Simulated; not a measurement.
# C₂H₃ClFN: inputs that go wrong

Aim: try 2 inputs for C₂H₃ClFN as typed, read how each ends, and find what has to change.

Computed with an electronic-structure code, Gaussian basis. Level: the settings change from run to run.

## Step 1: The relaxed structure

An earlier PBE0-D4 in a triple-zeta def2 set relaxation fixed the geometry.

SMILES `N=C(F)CCl`, 8 atoms, charge 0, spin multiplicity 1.

Atoms are counted from 1 here; the program's logs count them from 0.

Bond lengths: N1–C2 1.240 Å, N1–H6 1.017 Å, C2–F3 1.339 Å, C2–C4 1.499 Å, C4–Cl5 1.763 Å, C4–H7 1.091 Å, C4–H8 1.091 Å. Angles: C2–N1–H6 110.4°, N1–C2–F3 119.3°, N1–C2–C4 132.5°, F3–C2–C4 108.2°, C2–C4–Cl5 112.7°, C2–C4–H7 109.3°, C2–C4–H8 109.3°, Cl5–C4–H7 108.5°, Cl5–C4–H8 108.5°, H7–C4–H8 108.3°.

## Step 2: Attempt 1

File in.yaml:

```yaml
crystal:
  periodic: [false, false, false]
  atoms:
    - {symbol: N, position_ang: [0.628728, 1.050756, 1.161728]}
    - {symbol: C, position_ang: [0.453105, -0.048708, 0.616157]}
    - {symbol: F, position_ang: [1.022182, -1.140135, 1.142284]}
    - {symbol: C, position_ang: [-0.317364, -0.463856, -0.601117]}
    - {symbol: Cl, position_ang: [-1.120790, 0.890979, -1.394003]}
    - {symbol: H, position_ang: [0.137870, 1.781288, 0.651648]}
    - {symbol: H, position_ang: [0.361493, -0.930621, -1.315618]}
    - {symbol: H, position_ang: [-1.073123, -1.196804, -0.316777]}
basis:
  gaussian: {orbitals: "6-31G*", fitting: {mean_field: cc-pVTZ-jkfit}}
magnetization: {spin_polarized: true, initial_magnetization: 8}
hamiltonian: {xc: {name: revPBE}}
```

Command:

```console
$ dft run in.yaml --threads 2 --pin off --events-out ev --progress --plain --max-ram 4352MiB
```

The program printed:

```text
Functional definition: revPBE
  name "revPBE"
  cite "Zhang & Yang, Phys. Rev. Lett. 80, 890 (1998) doi:10.1103/PhysRevLett.80.890"
  cite "Perdew, Burke & Ernzerhof, Phys. Rev. Lett. 77, 3865 (1996) doi:10.1103/PhysRevLett.77.3865"
  parameter kappa = 1.245
  parameter beta = 0.06672455060314922
  exchange = pbe_x(kappa = kappa, mu = beta*pi^2/3)
  correlation = pbe_c(beta = beta)
527 factors; integrals over basis functions are off by at most 1.5e-1 eV
mean field evaluation 1: about -18785.3699 eV, gradient 7.3e1 eV
mean field evaluation 2: about -18629.5310 eV, gradient 1.7e2 eV
mean field evaluation 4: about -18769.3114 eV, gradient 6.9e1 eV
mean field evaluation 8: about -18815.9306 eV, gradient 1.8e0 eV
mean field evaluation 16: about -18814.9047 eV, gradient 3.5e0 eV
mean field evaluation 32: about -18813.8735 eV, gradient 4.9e0 eV
mean field -18815.99006449 eV, -691.4748809338 hartree, gradient 9.3e-6 eV, S^2 20.005472; 4 other end points of the search recorded, 0 dependent functions left out
reference -18815.99009386 eV, -691.4748820131 hartree; 28, 20 occupied and 57, 65 virtual orbitals, 527 factors
Total energy: -18815.99009386 eV, -691.4748820131 hartree
```

Wall time 5.5 s (2 threads of Arm Neoverse V1, shared host).

What is wrong: The run converged, but a converged run isn't a right one. The spin is set far too high for this molecule. It asks for 8 unpaired electrons; the ground state has 0. Its energy belongs to an excited spin state, not the ground state. To mend it, set initial_magnetization back to that of the ground state.

## Step 3: Attempt 2

File in.yaml:

```yaml
crystal:
  periodic: [false, false, false]
  atoms:
    - {symbol: N, position_ang: [0.628728, 1.050756, 1.161728]}
    - {symbol: C, position_ang: [0.453105, -0.048708, 0.616157]}
    - {symbol: F, position_ang: [1.022182, -1.140135, 1.142284]}
    - {symbol: C, position_ang: [-0.317364, -0.463856, -0.601117]}
    - {symbol: Cl, position_ang: [-1.120790, 0.890979, -1.394003]}
    - {symbol: H, position_ang: [0.137870, 1.781288, 0.651648]}
    - {symbol: H, position_ang: [0.361493, -0.930621, -1.315618]}
    - {symbol: H, position_ang: [-1.073123, -1.196804, -0.316777]}
basis:
  gaussian: {orbitals: def2-TZVP}
hamiltonian: {xc: {name: PBE0-DH}}
outputs: {forces: true}
```

The command is unchanged.

The program printed:

```text
Error: YAML parse error: error: line 15 column 1: unknown field `outputs`, expected one of crystal, accuracy, basis, kpoints, hamiltonian, magnetization, projection, total_charge, correlation, batch, efield, external_charges, scf, relax, neb, saddle, md, ramp, phonons, dielectric, real_time, elastic, magnetic_configurations, gw, evaluate, workflow, output, checkpoint, execution
  --> <input>:15:1
   |
13 |   gaussian: {orbitals: def2-TZVP}
14 | hamiltonian: {xc: {name: PBE0-DH}}
15 | outputs: {forces: true}
   | ^ unknown field `outputs`, expected one of crystal, accuracy, basis, kpoints, hamiltonian, magnetization, projection, total_charge, correlation, batch, efield, external_charges, scf, relax, neb, saddle, md, ramp, phonons, dielectric, real_time, elastic, magnetic_configurations, gw, evaluate, workflow, output, checkpoint, execution
```

It took 0.05 s on 2 threads of Arm Neoverse V1, shared host.

What is wrong: Refused before any calculation. The input holds a key that doesn't belong there. To mend it, remove the key, or spell it as the input reference has it.

## Step 4: How the tries ended

```csv
attempt,level,ended,cause,time
1,revPBE/6-31G*,converged,the spin is set far too high for this molecule,5.5 s
2,PBE0-DH/def2-TZVP,refused,the input holds a key that doesn't belong there,0.05 s
```

In words: 1 converged, 1 refused. A refusal costs next to no computing time. The dangerous case is the input that converges on a wrong geometry, charge, spin, basis or grid: often only a look at the input shows it.
